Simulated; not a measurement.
**How the band gap of SnSe (Pnma, No. 62) moves with the method**

The reference, 0.91 eV (measured, temperature not stated, no zero-point or thermal correction, compiled measured gap; kind and temperature not stated; as tabulated in Kothakonda et al. (2022), arXiv:2208.02841), is not set against levels without spin–orbit coupling, which matters for this solid.

```
level (code)           value (eV)  cell (Å³/atom)
---------------------  ----------  --------------
LDA                 0.33           25.13
PBE                    ?           28.30
PBE-D3(BJ)             ?           26.24
r²SCAN              1.01           28.28
r²SCAN+rVV10        0.86           27.18
HSE06                  ?           27.85
PBE0                1.41           25.88
r²SCAN0             1.62           25.88
G0W0@PBEsol         0.92           26.41
```

Fill in the missing entries.


- PBE, value (eV): 0.62
- PBE-D3(BJ), value (eV): 0.43
- HSE06, value (eV): 1.16

Computed values are for a static lattice. Levels without +SOC have no spin–orbit coupling; where heavier elements are present it shifts gaps, mostly down, and can invert bands.  LDA: LDA has no dispersion term either, though it tends to give short spacings of layers, chains or molecules. PBE, r²SCAN, HSE06: for a layered or molecular solid the relaxed cell lies over 5 % above the published volume, where the minimum can be shallow. PBE, r²SCAN, HSE06, PBE0, r²SCAN0: the cell comes from a level without a dispersion term, which matters for the spacing of layers, chains or molecules. G0W0@PBEsol: filled d or f shells below the valence bands can shift G0W0 gaps through exchange with them, which wasn't tested here. Values are at the level's own relaxed cell; PBE0 at the PBEsol cell; r²SCAN0 at the PBEsol cell; G0W0@PBEsol at the measured cell. Cutoffs and k meshes differ between the levels. The PBE0 and r²SCAN0 gaps are read on a coarse 2×6×6 k mesh, which can miss the band edges and so give too large a gap; for PBE, the gap on a 4×8×8 mesh alone would be 0.71 eV. The program's density-functional and Hartree–Fock values are scalar-relativistic unless marked +SOC, with PAW data made under PBE.
